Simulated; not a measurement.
An input:

Input:
```yaml
crystal:
  lattice:
    - [4.3142805236, 0.0, 0.0]
    - [-2.1571402618, 3.7362765325, 0.0]
    - [0.0, 0.0, 5.9732603348]
  atoms:
    - { symbol: Te, position: [0.2848603819, 0.0, 0.3333333333] }
    - { symbol: Te, position: [0.0, 0.2848603819, 0.6666666667] }
    - { symbol: Te, position: [0.7151396181, 0.7151396181, 0.0] }
kpoints:
  mp_grid: { grid: [11, 11, 7] }
  band_path:
    path:
      - [[0.0, 0.0, 0.0], [0.5, 0.0, 0.0], [0.3333333333, 0.3333333333, 0.0], [0.0, 0.0, 0.0], [0.0, 0.0, 0.5], [0.5, 0.0, 0.5], [0.3333333333, 0.3333333333, 0.5], [0.0, 0.0, 0.5]]  # Γ-M-K-Γ-A-L-H-A
      - [[0.5, 0.0, 0.5], [0.5, 0.0, 0.0]]  # L-M
      - [[0.3333333333, 0.3333333333, 0.5], [0.3333333333, 0.3333333333, 0.0]]  # H-K
    npoints: 12
basis: { xc_grid: 2 }
hamiltonian:
  xc: pbe
  dispersion: d3bj
  pseudopotentials: { kind: paw }
scf:
  n_extra_bands: 8
  convergence: { dr2_threshold: 0.0000000001 }
  occupations: { method: gaussian, width: 0.05 }
checkpoint: { write: metal.run }
output:
  forces: true
  stress: true
  eigenvalues: true
  cutoff_correction: 700 eV
  dos:
    e_range: [-15.0, 12.0]
    de: 0.05
    nscf_kmesh: { grid: [17, 17, 11] }
    projected: { site_lists: { cell: [Te] } }
```

**Question.** How many symmetry operations and irreducible k-points will the run report?

**Answer.** 6 operations, 94 of 847 k-points.

**Question.** With a cutoff of 420 eV, how many plane waves at Γ?

**Answer.** 1885.

It took roughly 110 core-seconds on shared server cores.

Space group P3_121 (trigonal Se type). The cell was relaxed with PBE+D3(BJ) under the symmetry of its start. The measured gap is 0.33 eV (compiled measured gap; kind and temperature not stated; temperature not stated; as given in Manish Kothakonda, Aaron D. Kaplan, Eric B. Isaacs et al., ACS Materials Au (2022), arXiv:2208.02841), which this level misses. Scalar-relativistic: spin–orbit coupling is off unless named, which matters more the heavier the elements.

Potentials: the later of the program's two PAW sets.

The program is a plane-wave DFT code.
